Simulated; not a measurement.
## Data sheet: Li$_{2}$Se (DFT)

Li2Se:
```xyz
3
Lattice="0.0000 2.9927 2.9927 2.9927 0.0000 2.9927 2.9927 2.9927 0.0000" Properties=species:S:1:pos:R:3 pbc="T T T"
Li     1.4963     1.4963     1.4963
Li     4.4890     4.4890     4.4890
Se     0.0000     0.0000     0.0000
```

Space group Fm-3m (No. 225), anti-fluorite; conventional cell a = 5.985 Å, b = 5.985 Å, c = 5.985 Å, α = 90.00°, β = 90.00°, γ = 90.00°.

Method: r²SCAN in a plane-wave PAW code. Geometry: relaxed at this level of theory. Other levels are named where they apply.

Cell and energy:

```json
{
 "volume_per_atom": "17.87 Å³",
 "density": "2.88 g/cm³",
 "Formation energy from the elements (no fitted shifts)": "-1.43 eV/atom"
}
```

Electronic structure:

```json
{
  "band_gap": "3.48 eV (indirect)",
  "valence_band_maximum": "at Γ",
  "conduction_band_minimum": "at X (3 equivalent valleys)",
  "smallest_direct_gap_on_the_standard_path": "4.10 eV",
  "electron_effective_mass": "0.31, 0.31, 0.60 mₑ (principal values)",
  "Electron effective mass with spin–orbit coupling": "0.31, 0.31, 0.60 mₑ (principal values)",
  "Hole effective mass, band 1 of 3 at the edge": "0.85 along [100], 6.3 along [110], 2.0 along [111] (mₑ)",
  "Hole effective mass, band 2 of 3 at the edge": "0.85 along [100], 0.85 along [110], 2.0 along [111] (mₑ)",
  "Hole effective mass, band 3 of 3 at the edge": "0.39 along [100], 0.28 along [110], 0.25 along [111] (mₑ)",
  "Hole effective mass with spin–orbit coupling, band 1 of 2 at the edge": "0.82 along [100], 1.5 along [110], 1.9 along [111] (mₑ)",
  "Hole effective mass with spin–orbit coupling, band 2 of 2 at the edge": "0.46 along [100], 0.36 along [110], 0.35 along [111] (mₑ)",
  "HSE06 gap on the r²SCAN cell": "3.82 eV",
  "Gap with spin–orbit coupling": "3.35 eV"
}
```

Mechanics:

```json
{
  "Bulk modulus (Birch–Murnaghan fit)": "353 kbar",
  "Pressure derivative B′": "3.9"
}
```

Charges:

```json
{
  "bader_charges": "Li +0.88, Se -1.76 e"
}
```

Measured values beside these (the calculation is for a static lattice, so differences also hold thermal and zero-point effects unless the basis says static lattice):

```tsv
quantity	measured	r²SCAN	basis and source
a (Å)	6.002	5.985	temperature not stated; as given in Syrotyuk, Shved, Condensed Matter Physics (2015), arXiv:1510.06546
ΔH_f (eV/atom)	-1.45	-1.43	room temperature; 298 K; as given in Yubo Zhang, Daniil A. Kitchaev, Julia Yang et al., npj Computational Materials (2018), doi:10.1038/s41524-018-0065-z
```

The cell was relaxed with r²SCAN under the symmetry of its start. The references are the lowest solids computed at this level, not always the standard phases. Scalar-relativistic: spin–orbit coupling is off unless named, which matters more the heavier the elements.

Potentials: the later of the program's two PAW sets.
